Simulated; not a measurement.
A calculation on chalcopyrite ZnSiP2 returned lattice constant a 5.355 Å, lattice parameter c 10.422 Å, cohesive energy 3.84 eV/atom, band gap 1.28 eV.

For reference: lattice constant a 5.399 Å (measured, 293 K, no zero-point or thermal correction; as tabulated in Martinez et al. (2015), arXiv:1506.05371); lattice parameter c 10.450 Å (measured, 293 K, no zero-point or thermal correction; as tabulated in Martinez et al. (2015), arXiv:1506.05371); band gap 2.1 eV (measured, temperature not stated, no zero-point or thermal correction, single crystal, optical, our sources range from 2.07 to 2.30; as tabulated in Martinez et al. (2015), arXiv:1506.05371).

Task: Which level of theory produced these numbers?
A) PBE-D4
B) HSE06
C) PBEsol-D3(BJ)
D) revPBE

Result: A, PBE-D4

The others give: PBEsol-D3(BJ) 5.305 Å, 10.353 Å, 4.20 eV/atom, 1.10 eV; HSE06 5.402 Å, 10.466 Å, 3.50 eV/atom, 2.01 eV; revPBE 5.454 Å, 10.593 Å, 3.18 eV/atom, 1.45 eV.

Unless a cell is named, each level is at its own relaxed cell (HSE06 19.09, PBE-D4 18.68, PBEsol-D3(BJ) 18.21, revPBE 19.70 Å³/atom).

Density-functional gaps are differences of (generalised) Kohn–Sham levels.

The program's density-functional and Hartree–Fock values are scalar-relativistic unless marked +SOC, with PAW data made under PBE.
